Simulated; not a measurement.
# LiBr: computed property card

LiBr:
Space group Fm-3m (No. 225); a = b = c = 5.4736 Å, α = β = γ = 90.00°

```tsv
atom	site	symmetry	x	y	z
Li	4a	m-3m	0.0000	0.0000	0.0000
Br	4b	m-3m	0.5000	0.5000	0.5000
```
(The calculation used a cell of 2 atoms; values per cell refer to that cell.)

Space group Fm-3m (No. 225), rock salt; conventional cell a = b = c = 5.474 Å, α = β = γ = 90.00°.

Method: the unnamed program at the HSE06 level (PAW). Structure relaxed to zero pressure with the same functional. Other levels are named where they apply.

### Cell and energy

- Volume per atom: 20.50 Å³
- Density: 3.52 g/cm³

### Electronic structure

- Band gap: 6.22 eV (smallest direct gap 6.23 eV)
- Valence-band maximum: on the K–Γ line, 81 % of the way from K
- Conduction-band minimum: at Γ
- Gap with spin–orbit coupling: 6.04 eV (at the special points and the edges found without it)

### Mechanics

Bulk modulus (Birch–Murnaghan fit): 27.0 GPa
Pressure derivative B′: 4.4

### Charges

- Bader charges = Li +0.91, Br -0.91 e

Measured values beside these (the calculation is for a static lattice, so differences also hold thermal and zero-point effects unless the basis says static lattice):

| quantity | measured | HSE06 | basis and source |
|---|---|---|---|
| gap (eV) | 7.60 | 6.22 (6.04 with spin–orbit coupling) | temperature not stated; as given in arXiv:2211.14644 |
| a (Å) | 5.459 | 5.474 | 0 K or low temperature; as given in Klaus Doll, Hermann Stoll, Physical review. B, Condensed matter (1998), arXiv:cond-mat/9801031 |
| B₀ (GPa) | 26.3 | 27.0 | 0 K or low temperature; 4 K; as given in Klaus Doll, Hermann Stoll, Physical review. B, Condensed matter (1998), arXiv:cond-mat/9801031 |

The cell was relaxed with HSE06 under the symmetry of its start. The hybrid was solved on a coarse mesh, the path and, where they were found, the r²SCAN edge points; its band edges are the extreme levels among these. Spin–orbit coupling is left out wherever it is not named.

Potentials: the later of the program's two PAW sets.
